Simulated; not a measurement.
# C7H8: one molecule under many settings, part 2 of 2

Gaussian basis; the settings change from run to run.

## 6. PBEsol/aug-cc-pVDZ

Options: density fitting with def2-universal-jkfit, D3(BJ) with three-body dispersion.

in.yaml reads:

```yaml
crystal:
  periodic: [false, false, false]
  atoms:
    - {symbol: C, position_ang: [0.463619, -1.700211, 1.666020]}
    - {symbol: C, position_ang: [-0.118528, -1.347530, 0.349321]}
    - {symbol: C, position_ang: [-0.136534, -0.130441, -0.216399]}
    - {symbol: C, position_ang: [0.397814, 1.125430, 0.305216]}
    - {symbol: C, position_ang: [0.149955, 2.087506, -0.608047]}
    - {symbol: C, position_ang: [-0.548621, 1.499930, -1.748755]}
    - {symbol: C, position_ang: [-0.720736, 0.182698, -1.520006]}
    - {symbol: H, position_ang: [-0.302390, -2.131198, 2.319423]}
    - {symbol: H, position_ang: [0.905088, -0.841665, 2.170275]}
    - {symbol: H, position_ang: [1.234609, -2.469257, 1.549569]}
    - {symbol: H, position_ang: [-0.575237, -2.163642, -0.207561]}
    - {symbol: H, position_ang: [0.899475, 1.249949, 1.253190]}
    - {symbol: H, position_ang: [0.419565, 3.131908, -0.523306]}
    - {symbol: H, position_ang: [-0.867691, 2.047640, -2.625154]}
    - {symbol: H, position_ang: [-1.200390, -0.541107, -2.163787]}
basis:
  gaussian: {orbitals: aug-cc-pVDZ, fitting: {mean_field: def2-universal-jkfit}}
hamiltonian: {xc: {name: PBEsol}, dispersion: d3bjatm}
```

Command:

```sh
dft run in.yaml --threads 2 --pin off --events-out ev --progress --plain --max-ram 32768MiB --backend cpu
```

What it wrote:

```text
Functional definition: PBEsol
  name "PBEsol"
  cite "Perdew et al., Phys. Rev. Lett. 100, 136406 (2008) doi:10.1103/PhysRevLett.100.136406"
  cite "Perdew, Burke & Ernzerhof, Phys. Rev. Lett. 77, 3865 (1996) doi:10.1103/PhysRevLett.77.3865"
  parent pbesol
  exchange = pbesol_x
  correlation = pbesol_c
669 factors; integrals over basis functions are off by at most 2.4e-1 eV
mean field evaluation 1: about -7325.9076 eV, gradient 8.7e1 eV
mean field evaluation 2: about -7239.8072 eV, gradient 1.8e2 eV
mean field evaluation 4: about -7344.7433 eV, gradient 2.9e1 eV
mean field evaluation 8: about -7346.9975 eV, gradient 3.9e-1 eV
mean field evaluation 16: about -7346.9954 eV, gradient 1.6e-3 eV
mean field -7346.99540215 eV, -269.9971010567 hartree, gradient 2.9e-5 eV, S^2 0.000000; 0 other end points of the search recorded, 0 dependent functions left out
reference -7346.99551315 eV, -269.9971051357 hartree; 25, 25 occupied and 208, 208 virtual orbitals, 669 factors
Total energy: -7347.13763314 eV, -270.0023279490 hartree
```

Wall time 3.7 s (2 threads of AMD EPYC 7R13, shared host).

## 7. CAM-B3LYP/cc-pVTZ

This run has unrestricted orbitals, finite nuclei, D3(BJ) with three-body dispersion.

in.yaml: that of step 6 with these lines changed.

```diff
@@ -19,3 +19,4 @@
 basis:
-  gaussian: {orbitals: aug-cc-pVDZ, fitting: {mean_field: def2-universal-jkfit}}
-hamiltonian: {xc: {name: PBEsol}, dispersion: d3bjatm}
+  gaussian: {orbitals: cc-pVTZ, nuclear_model: gaussian}
+magnetization: {spin_polarized: true, initial_magnetization: 0}
+hamiltonian: {xc: {name: CAM-B3LYP}, dispersion: d3bjatm}
```

Command:

```sh
dft run in.yaml --threads 2 --pin off --events-out ev --progress --plain --max-ram 32768MiB --backend cuda --devices 0, --max-vram 18GiB
```

What it wrote, cut to the lines that bear on the results:

```text
Functional definition: CAM-B3LYP
  name "CAM-B3LYP"
  cite "Yanai, Tew & Handy, Chem. Phys. Lett. 393, 51 (2004) doi:10.1016/j.cplett.2004.06.011"
  cite "Iikura, Tsuneda, Yanai & Hirao, J. Chem. Phys. 115, 3540 (2001) doi:10.1063/1.1383587"
  cite "Becke, Phys. Rev. A 38, 3098 (1988) doi:10.1103/PhysRevA.38.3098"
  cite "Lee, Yang & Parr, Phys. Rev. B 37, 785 (1988) doi:10.1103/PhysRevB.37.785"
  cite "Vosko, Wilk & Nusair, Can. J. Phys. 58, 1200 (1980) doi:10.1139/p80-159"
[...]
  # Exact exchange under (alpha + beta erf(omega r))/r, Becke's under what is left of 1/r.
[...]
1628 factors; their error is unknown
439 factors; integrals over basis functions are off by at most 1.1e-5 eV
[...]
mean field -7386.29126488 eV, -271.4411973763 hartree, gradient 4.3e-5 eV, S^2 0.000000; 2 other end points of the search recorded, 0 dependent functions left out
reference -7386.29140446 eV, -271.4412025059 hartree; 25, 25 occupied and 297, 297 virtual orbitals, 1628 factors
Total energy: -7386.57134790 eV, -271.4514902375 hartree
```

Run time: 11 s. Hardware: 1 × H100 (card shared with other runs) with 2 threads of AMD EPYC 7R13, shared host; peak host memory 1.8 GiB.

⟨S²⟩ 0.000.

## 8. PBE0-DH/x2c-TZVPPall

in.yaml: that of step 7 with these lines changed.

```diff
@@ -19,4 +19,3 @@
 basis:
-  gaussian: {orbitals: cc-pVTZ, nuclear_model: gaussian}
-magnetization: {spin_polarized: true, initial_magnetization: 0}
-hamiltonian: {xc: {name: CAM-B3LYP}, dispersion: d3bjatm}
+  gaussian: {orbitals: x2c-TZVPPall}
+hamiltonian: {xc: {name: PBE0-DH}}
```

The command is unchanged.

What it wrote, cut to the lines that bear on the results:

```text
Functional definition: PBE0-DH
  name "PBE0-DH"
  cite "Brémond & Adamo, J. Chem. Phys. 135, 024106 (2011) doi:10.1063/1.3604569"
  cite "Perdew, Burke & Ernzerhof, Phys. Rev. Lett. 77, 3865 (1996) doi:10.1103/PhysRevLett.77.3865"
[...]
1962 factors; integrals over basis functions are off by at most 1.0e-3 eV
[...]
mean field -7380.18225476 eV, -271.2166953951 hartree, gradient 5.4e-6 eV, S^2 0.000000; 0 other end points of the search recorded, 0 dependent functions left out
7 core orbitals not correlated: weight in the atoms' cores, before any rotation towards them, 1.000 or more for the frozen orbitals, at most 0.000 for the correlated occupied ones
reference -7380.18227756 eV, -271.2166962329 hartree; 18, 18 occupied and 304, 304 virtual orbitals, 1962 factors
second order -37.67874042 eV of doubles, -0.00000000 eV of singles
Total energy: -7384.89212011 eV, -271.3897797543 hartree
Relativity: scalar
```

Wall time 5.5 s (1 × H100 (card shared with other runs) with 2 threads of AMD EPYC 7R13, shared host); peak host memory 1.5 GiB.

## 9. BHLYP/def2-mTZVPP

Set apart from the defaults: charge +1, multiplicity 2, restricted open-shell orbitals, atoms shaken by 0.15 Å, density fitting with cc-pVTZ-jkfit, D4 dispersion.

in.yaml reads:

```yaml
crystal:
  periodic: [false, false, false]
  atoms:
    - {symbol: C, position_ang: [0.428507, -1.665990, 1.764160]}
    - {symbol: C, position_ang: [0.082118, -1.471911, 0.653690]}
    - {symbol: C, position_ang: [-0.020599, -0.231355, -0.023783]}
    - {symbol: C, position_ang: [0.388112, 1.344485, 0.532209]}
    - {symbol: C, position_ang: [0.087778, 1.877624, -0.799236]}
    - {symbol: C, position_ang: [-0.595449, 1.542281, -2.067614]}
    - {symbol: C, position_ang: [-0.710951, 0.248201, -1.287725]}
    - {symbol: H, position_ang: [-0.279544, -1.975855, 2.204545]}
    - {symbol: H, position_ang: [0.757330, -1.050673, 2.100175]}
    - {symbol: H, position_ang: [1.177678, -2.791769, 1.575168]}
    - {symbol: H, position_ang: [-0.427287, -2.264099, -0.270109]}
    - {symbol: H, position_ang: [0.914644, 0.856235, 1.160479]}
    - {symbol: H, position_ang: [0.574165, 2.938579, -0.418609]}
    - {symbol: H, position_ang: [-1.114507, 2.046188, -2.645833]}
    - {symbol: H, position_ang: [-1.008357, -0.381912, -1.876498]}
basis:
  gaussian: {orbitals: def2-mTZVPP, fitting: {mean_field: cc-pVTZ-jkfit}}
total_charge: 1
magnetization: {spin_polarized: false, initial_magnetization: 1}
hamiltonian: {xc: {name: BHLYP}, dispersion: d4}
```

Command:

```sh
dft run in.yaml --threads 2 --pin off --events-out ev --progress --plain --max-ram 32768MiB --backend cpu
```

What it wrote:

```text
Functional definition: BHLYP
  name "BHLYP"
  cite "Becke, J. Chem. Phys. 98, 1372 (1993) doi:10.1063/1.464304"
  cite "Becke, Phys. Rev. A 38, 3098 (1988) doi:10.1103/PhysRevA.38.3098"
  cite "Lee, Yang & Parr, Phys. Rev. B 37, 785 (1988) doi:10.1103/PhysRevB.37.785"
  parameter a = 0.5
  exchange = (1 - a)*b88_x + a*exact_x
  correlation = lyp_c
793 factors; integrals over basis functions are off by at most 1.4e-1 eV
mean field evaluation 1: about -7346.8821 eV, gradient 7.2e1 eV
mean field evaluation 2: about -7346.8801 eV, gradient 7.2e1 eV
mean field evaluation 4: about -7358.5111 eV, gradient 2.0e1 eV
mean field evaluation 8: about -7359.5928 eV, gradient 3.9e-1 eV
mean field evaluation 16: about -7359.6020 eV, gradient 1.0e-2 eV
mean field -7359.60196857 eV, -270.4603838276 hartree, gradient 4.4e-5 eV, S^2 0.750000; 2 other end points of the search recorded, 0 dependent functions left out
reference -7359.60215590 eV, -270.4603907118 hartree; 25, 24 occupied and 148, 149 virtual orbitals, 793 factors
Total energy: -7359.94778506 eV, -270.4730923490 hartree
```

It took 8.5 s on 2 threads of AMD EPYC 7R13, shared host.

## 10. wB97M-V/6-31G

Options: unrestricted orbitals.

in.yaml reads:

```yaml
crystal:
  periodic: [false, false, false]
  atoms:
    - {symbol: C, position_ang: [0.463619, -1.700211, 1.666020]}
    - {symbol: C, position_ang: [-0.118528, -1.347530, 0.349321]}
    - {symbol: C, position_ang: [-0.136534, -0.130441, -0.216399]}
    - {symbol: C, position_ang: [0.397814, 1.125430, 0.305216]}
    - {symbol: C, position_ang: [0.149955, 2.087506, -0.608047]}
    - {symbol: C, position_ang: [-0.548621, 1.499930, -1.748755]}
    - {symbol: C, position_ang: [-0.720736, 0.182698, -1.520006]}
    - {symbol: H, position_ang: [-0.302390, -2.131198, 2.319423]}
    - {symbol: H, position_ang: [0.905088, -0.841665, 2.170275]}
    - {symbol: H, position_ang: [1.234609, -2.469257, 1.549569]}
    - {symbol: H, position_ang: [-0.575237, -2.163642, -0.207561]}
    - {symbol: H, position_ang: [0.899475, 1.249949, 1.253190]}
    - {symbol: H, position_ang: [0.419565, 3.131908, -0.523306]}
    - {symbol: H, position_ang: [-0.867691, 2.047640, -2.625154]}
    - {symbol: H, position_ang: [-1.200390, -0.541107, -2.163787]}
basis:
  gaussian: {orbitals: 6-31G}
magnetization: {spin_polarized: true, initial_magnetization: 0}
hamiltonian: {xc: {name: wB97M-V}}
```

Same command.

What it wrote, cut to the lines that bear on the results:

```text
Functional definition: wB97M-V
  name "wB97M-V"
  cite "Mardirossian & Head-Gordon, J. Chem. Phys. 144, 214110 (2016) doi:10.1063/1.4952647"
  cite "Becke, J. Chem. Phys. 107, 8554 (1997) doi:10.1063/1.475007"
  cite "Vydrov & Van Voorhis, J. Chem. Phys. 133, 244103 (2010) doi:10.1063/1.3521275"
  # Of w^i u^j: cxij and so on, Table III.
[...]
  gx(w, u) = 1 - cx + cx01*u + cx10*w
  gss(w, u) = css00 + css04*u^4 + css10*w + css20*w^2 + css43*w^4*u^3
  gos(w, u) = cos00 + cos10*w + (cos20 + cos21*u)*w^2 + (cos60 + cos61*u)*w^6
[...]
      + integral(e_c_pw_mod_opposite_spin*gos(b97_w_opposite, b97_u_opposite)) + vv10(b, c)
1145 factors; integrals over basis functions are off by at most 2.2e-4 eV
369 factors; integrals over basis functions are off by at most 3.4e-6 eV
[...]
mean field -7382.91634272 eV, -271.3171712745 hartree, gradient 4.2e-5 eV, S^2 0.000000; 0 other end points of the search recorded, 0 dependent functions left out
reference -7382.91637734 eV, -271.3171725469 hartree; 25, 25 occupied and 54, 54 virtual orbitals, 1145 factors
Total energy: -7382.91637734 eV, -271.3171725469 hartree
```

Run time: 10 s. Hardware: 2 threads of AMD EPYC 7R13, shared host.

⟨S²⟩ 0.000.

## 11. All runs side by side

| level | charge | multiplicity | geometry | functions | energy (eV) | time |
| --- | --- | --- | --- | --- | --- | --- |
| PBE-QIDH/def2-mTZVP | 0 | 1 | relaxed | 157 | -7377.790 | 6 s |
| B2PLYP/6-31++G** | 1 | 2 | relaxed | 181 | -7372.412 | 17 s |
| BHLYP/6-31++G** | 0 | 1 | shaken | 181 | -7379.759 | 6.5 s |
| B97M-V/cc-pVDZ | 0 | 1 | relaxed | 138 | -7389.212 | 9.5 s |
| PBEsol/aug-cc-pVDZ | 0 | 1 | relaxed | 233 | -7347.138 | 3.7 s |
| CAM-B3LYP/cc-pVTZ | 0 | 1 | relaxed | 322 | -7386.571 | 11 s |
| PBE0-DH/x2c-TZVPPall | 0 | 1 | relaxed | 329 | -7384.892 | 5.5 s |
| BHLYP/def2-mTZVPP | 1 | 2 | shaken | 173 | -7359.948 | 8.5 s |
| wB97M-V/6-31G | 0 | 1 | relaxed | 79 | -7382.916 | 10 s |

## 12. What came out

What follows sums up all 2 parts.

| quantity | value |
| --- | --- |
| runs | 9 |
| quickest | PBEsol/aug-cc-pVDZ, 3.7 s |
| slowest | B2PLYP/6-31++G**, 17 s |
| spread of total energies, same state and geometry | 42.1 eV |
| dipole, same state and geometry | 1.43 to 1.50 D |

Run time spans a factor of 4, from PBEsol/aug-cc-pVDZ to B2PLYP/6-31++G**. The jobs differ in tasks and options as well as level. The totals spread over 42 eV; they can't be compared across methods or bases. At the PBE0-D4/def2-TZVP geometry and in the same state, runs without warnings or point charges leave forces up to 0.42 eV/Å (B97M-V/cc-pVDZ), against 11.7 eV/Å where the atoms were moved.
